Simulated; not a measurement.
# SiH2F+ (singlet): correlated methods under varied settings

What do other methods and options give for SiH2F+ (singlet) at this geometry, and how long do they take?

Method: the settings change from run to run; program: unnamed code, Gaussian basis.

36 further runs of the same task are left out: 13 for a known fault of the program, 8 that didn't finish, 15 set aside as unsound or not needed. Runs told in other sessions of the task aren't counted.

### 1 The geometry

The geometry is a PBE0/def2-TZVP stationary point (not a proven minimum) of the parent state, kept for this charge and spin.

4 atoms, charge 1, spin multiplicity 1.

Atoms are counted from 1 here; the program's logs count them from 0.

Bond lengths: Si1–F2 1.599 Å, Si1–H3 1.463 Å, Si1–H4 1.463 Å. Angles: F2–Si1–H3 115.4°, F2–Si1–H4 115.4°, H3–Si1–H4 129.1°.

### 2 CISD/6-31G

Contents of in.yaml:

```yaml
crystal:
  periodic: [false, false, false]
  atoms:
    - {symbol: Si, position_ang: [0.000000, 0.000000, 0.593067]}
    - {symbol: F, position_ang: [0.000000, 0.000000, -1.006354]}
    - {symbol: H, position_ang: [0.000000, 1.321394, 1.221565]}
    - {symbol: H, position_ang: [0.000000, -1.321394, 1.221565]}
basis:
  gaussian: {orbitals: 6-31G}
total_charge: 1
correlation: {active_space: {ras: {orbitals: [6, 0, 14], electrons: 12, max_holes: 2, max_particles: 2}, fixed_orbitals: true}}
output: {forces: true}
```

Started as:

```
> dft run in.yaml --threads 1 --pin off --events-out ev --progress --plain --max-ram 2393MiB
```

Log:

```text
Functional definition: HF
  name "HF"
  cite "Fock, Z. Phys. 61, 126 (1930) doi:10.1007/BF01340294"
  parent pbe
  exchange = exact_x
  correlation = 0
279 factors; integrals over basis functions are off by at most 1.9e-4 eV
mean field evaluation 1: about -10583.4127 eV, gradient 5.8e1 eV
mean field evaluation 2: about -10583.4182 eV, gradient 5.8e1 eV
mean field evaluation 4: about -10589.3054 eV, gradient 1.9e0 eV
mean field evaluation 8: about -10589.3260 eV, gradient 1.5e-1 eV
mean field -10589.32624326 eV, -389.1505617367 hartree, gradient 1.6e-6 eV, S^2 0.000000; 0 other end points of the search recorded, 0 dependent functions left out
reference -10589.32624326 eV, -389.1505617367 hartree; 12, 12 occupied and 14, 14 virtual orbitals, 279 factors
state -10594.07388277 eV, -389.3250342706 hartree
the calculation of the forces begins
mean field evaluation 16: about -10589.3251 eV, gradient 8.5e-2 eV
Total energy: -10594.07388277 eV, -389.3250342706 hartree
Atom 0 at     0.000000     0.000000     0.593067 Å, force     0.000000    -0.000000     1.671911 eV/Å
Atom 1 at     0.000000     0.000000    -1.006354 Å, force    -0.000000    -0.000000    -1.968713 eV/Å
Atom 2 at     0.000000     1.321394     1.221565 Å, force     0.000000     0.433883     0.148401 eV/Å
Atom 3 at     0.000000    -1.321394     1.221565 Å, force     0.000000    -0.433883     0.148401 eV/Å
Dipole moment:    -0.000000     0.000000     1.007601 e Å
```

Wall time 1.2 s (1 thread of Arm Neoverse N1, shared host).

From the report: 2,871 determinants.

### 3 CASCI(8,7)/6-31G

Edit in.yaml of step 2 so:

```diff
@@ -10,3 +10,3 @@
 total_charge: 1
-correlation: {active_space: {ras: {orbitals: [6, 0, 14], electrons: 12, max_holes: 2, max_particles: 2}, fixed_orbitals: true}}
+correlation: {active_space: {window: {electrons: 8, orbitals: 7}, fixed_orbitals: true}}
 output: {forces: true}
```

Launched as before.

Log (excerpt; [...] marks lines left out):

```text
Functional definition: HF
  name "HF"
  cite "Fock, Z. Phys. 61, 126 (1930) doi:10.1007/BF01340294"
  parent pbe
[...]
279 factors; integrals over basis functions are off by at most 1.9e-4 eV
[...]
mean field -10589.32624326 eV, -389.1505617367 hartree, gradient 1.6e-6 eV, S^2 0.000000; 0 other end points of the search recorded, 0 dependent functions left out
reference -10589.32624326 eV, -389.1505617367 hartree; 12, 12 occupied and 14, 14 virtual orbitals, 279 factors
state -10589.62663450 eV, -389.1616009110 hartree
[...]
Total energy: -10589.62663450 eV, -389.1616009110 hartree
Atom 0 at     0.000000     0.000000     0.593067 Å, force    -0.000000    -0.000000     1.383582 eV/Å
Atom 1 at     0.000000     0.000000    -1.006354 Å, force     0.000000    -0.000000    -1.454576 eV/Å
Atom 2 at     0.000000     1.321394     1.221565 Å, force     0.000000     0.357048     0.035497 eV/Å
Atom 3 at     0.000000    -1.321394     1.221565 Å, force     0.000000    -0.357048     0.035497 eV/Å
Dipole moment:    -0.000000    -0.000000     1.059341 e Å
```

It took 0.33 s on 1 thread of Arm Neoverse N1, shared host.

From the report: 321 determinants; active occupations 2.00, 1.99, 1.99, 1.99, 0.01, 0.01, 0.00.

### 4 BCCD(T) on RHF/cc-pVDZ

Edit in.yaml of step 3 so:

```diff
@@ -8,5 +8,7 @@
 basis:
-  gaussian: {orbitals: 6-31G}
+  gaussian: {orbitals: cc-pVDZ}
 total_charge: 1
-correlation: {active_space: {window: {electrons: 8, orbitals: 7}, fixed_orbitals: true}}
+magnetization: {spin_polarized: false}
+hamiltonian: {pseudopotentials: {relativity: none}}
+correlation: {method: bccd_t, electrons: all}
 output: {forces: true}
```

The command is unchanged.

Log (excerpt; [...] marks lines left out):

```text
Functional definition: HF
  name "HF"
  cite "Fock, Z. Phys. 61, 126 (1930) doi:10.1007/BF01340294"
  parent pbe
[...]
398 factors; integrals over basis functions are off by at most 1.1e-3 eV
[...]
mean field -10592.07861715 eV, -389.2517096115 hartree, gradient 1.2e-6 eV, S^2 0.000000; 0 other end points of the search recorded, 0 dependent functions left out
reference -10592.07861715 eV, -389.2517096115 hartree; 12, 12 occupied and 30, 30 virtual orbitals, 398 factors
second order -7.63079269 eV of doubles, -0.00000000 eV of singles
cycle   1  -7.76194527 eV  change   -1.3e-1 eV  update   8.2e-2
[...]
cycle  10  -8.05590170 eV  change   -6.9e-7 eV  update   5.1e-6
perturbative correction -0.18540855 eV, -0.0068136384 hartree
[...]
Total energy: -10600.31992740 eV, -389.5545721769 hartree
Atom 0 at     0.000000     0.000000     0.593067 Å, force    -0.000000     0.000000    -0.276260 eV/Å
Atom 1 at     0.000000     0.000000    -1.006354 Å, force    -0.000000     0.000000     0.121978 eV/Å
Atom 2 at     0.000000     1.321394     1.221565 Å, force    -0.000000     0.146828     0.077141 eV/Å
Atom 3 at     0.000000    -1.321394     1.221565 Å, force     0.000000    -0.146828     0.077141 eV/Å
Dipole moment:     0.000000    -0.000000     0.840665 e Å
```

Run time: 5.5 s. Hardware: 1 thread of Arm Neoverse N1, shared host.

From the report: correlation -8.2413 eV; largest double amplitude 0.04.

### 5 CCSD/def2-mTZVP

Contents of in.yaml:

```yaml
crystal:
  periodic: [false, false, false]
  atoms:
    - {symbol: Si, position_ang: [0.000000, 0.000000, 0.593067]}
    - {symbol: F, position_ang: [0.000000, 0.000000, -1.006354]}
    - {symbol: H, position_ang: [0.000000, 1.321394, 1.221565]}
    - {symbol: H, position_ang: [0.000000, -1.321394, 1.221565]}
basis:
  gaussian: {orbitals: def2-mTZVP}
total_charge: 1
magnetization: {spin_polarized: true, initial_magnetization: 0}
hamiltonian: {xc: {name: r2SCAN}}
correlation: {method: ccsd, electrons: all}
scf: {lower_state_search: light}
```

Launched as before.

Log (excerpt; [...] marks lines left out):

```text
Functional definition: r2SCAN
  name "r2SCAN"
  cite "Furness, Kaplan, Ning, Perdew & Sun, J. Phys. Chem. Lett. 11, 8208 (2020) doi:10.1021/acs.jpclett.0c02405"
  cite "Furness, Kaplan, Ning, Perdew & Sun, J. Phys. Chem. Lett. 11, 9248 (2020) doi:10.1021/acs.jpclett.0c03077"
  parent r2scan
[...]
402 factors; integrals over basis functions are off by at most 1.2e-3 eV
[...]
mean field -10617.86840503 eV, -390.1994668352 hartree, gradient 6.0e-6 eV, S^2 0.000000; 2 other end points of the search recorded, 0 dependent functions left out
reference -10592.90766728 eV, -389.2821766417 hartree; 12, 12 occupied and 35, 35 virtual orbitals, 402 factors
second order -9.08978020 eV of doubles, -0.39682773 eV of singles
cycle   1  -8.94904295 eV  change    5.2e-1 eV  update   1.0e-1
[...]
cycle   8  -9.33561997 eV  change    1.3e-5 eV  update   1.8e-5
Total energy: -10602.24328725 eV, -389.6252543479 hartree
```

Run time: 8 s. Hardware: 1 thread of Arm Neoverse N1, shared host.

From the report: ⟨S²⟩ of the determinant 0.000 (pure singlet: 0.00); correlation -9.3356 eV; T1 0.009; largest double amplitude 0.04. The orbitals are Kohn-Sham ones, so correlation energy and T1 don't compare with those on Hartree-Fock orbitals.

### 6 CCSDT on RHF/cc-pVDZ

Contents of in.yaml:

```yaml
crystal:
  periodic: [false, false, false]
  atoms:
    - {symbol: Si, position_ang: [0.000000, 0.000000, 0.593067]}
    - {symbol: F, position_ang: [0.000000, 0.000000, -1.006354]}
    - {symbol: H, position_ang: [0.000000, 1.321394, 1.221565]}
    - {symbol: H, position_ang: [0.000000, -1.321394, 1.221565]}
basis:
  gaussian: {orbitals: cc-pVDZ}
total_charge: 1
magnetization: {spin_polarized: false}
correlation: {method: ccsdt, electrons: outside_noble_gas}
scf: {lower_state_search: off}
output: {forces: true}
```

The command is unchanged.

Log (excerpt; [...] marks lines left out):

```text
Functional definition: HF
  name "HF"
  cite "Fock, Z. Phys. 61, 126 (1930) doi:10.1007/BF01340294"
  parent pbe
[...]
749 factors; integrals over basis functions are off by at most 2.0e-7 eV
[...]
mean field -10592.07871808 eV, -389.2517133205 hartree, gradient 1.3e-6 eV, S^2 0.000000; 0 other end points of the search recorded, 0 dependent functions left out
6 core orbitals not correlated: weight in the atoms' cores, before any rotation towards them, 1.000 or more for the frozen orbitals, at most 0.000 for the correlated occupied ones
reference -10592.07871808 eV, -389.2517133205 hartree; 6, 6 occupied and 30, 30 virtual orbitals, 749 factors
second order -7.38184446 eV of doubles, -0.00000000 eV of singles
cycle   1  -7.53699600 eV  change   -1.6e-1 eV  update   9.0e-2
[...]
cycle  16  -8.00950218 eV  change    3.1e-7 eV  update   2.2e-7
[...]
Total energy: -10600.08822026 eV, -389.5460570967 hartree
Atom 0 at     0.000000     0.000000     0.593067 Å, force     0.000000    -0.000000    -0.234753 eV/Å
Atom 1 at     0.000000     0.000000    -1.006354 Å, force     0.000000    -0.000000     0.076222 eV/Å
Atom 2 at     0.000000     1.321394     1.221565 Å, force    -0.000000     0.157052     0.079265 eV/Å
Atom 3 at     0.000000    -1.321394     1.221565 Å, force     0.000000    -0.157052     0.079265 eV/Å
Dipole moment:    -0.000000    -0.000000     0.839256 e Å
Checks for a lower state left out: starts, cluster_reference, orbital_swaps, neighbouring_geometries, increment
```

It took 32 s on 1 thread of Arm Neoverse N1, shared host.

From the report: correlation -8.0095 eV; T1 0.017; largest double amplitude 0.04.

### 7 All runs side by side

Where basis and cores are those of an earlier RCCSDT(Q)/cc-pVDZ run (-10600.1046 eV), and the records show the same count of frozen orbitals and kind of state, the miss against it is given; a blank cell means that this couldn't be shown.

| level | correlated | functions | energy (eV) | from RCCSDT(Q) (meV) | time |
| --- | --- | --- | --- | --- | --- |
| CISD/6-31G | outside noble gas | 26 | -10594.0739 |  | 1.2 s |
| CASCI(8,7)/6-31G |  | 26 | -10589.6266 |  | 0.33 s |
| BCCD(T) on RHF/cc-pVDZ | all | 42 | -10600.3199 |  | 5.5 s |
| CCSD/def2-mTZVP (on r2SCAN orbitals) | all | 47 | -10602.2433 |  | 8 s |
| CCSDT on RHF/cc-pVDZ | outside noble gas | 42 | -10600.0882 | 16.4 | 32 s |

### 8 Outcome

| quantity | value |
| --- | --- |
| runs | 5 |
| quickest | CASCI(8,7)/6-31G, 0.33 s |
| slowest | CCSDT on RHF/cc-pVDZ, 32 s |

What this shows: Total energies in different bases, with other cores or another treatment of relativity can't be set against each other. CCSDT on RHF/cc-pVDZ took 96 times as long as CASCI(8,7)/6-31G; the jobs differ in more than the method.
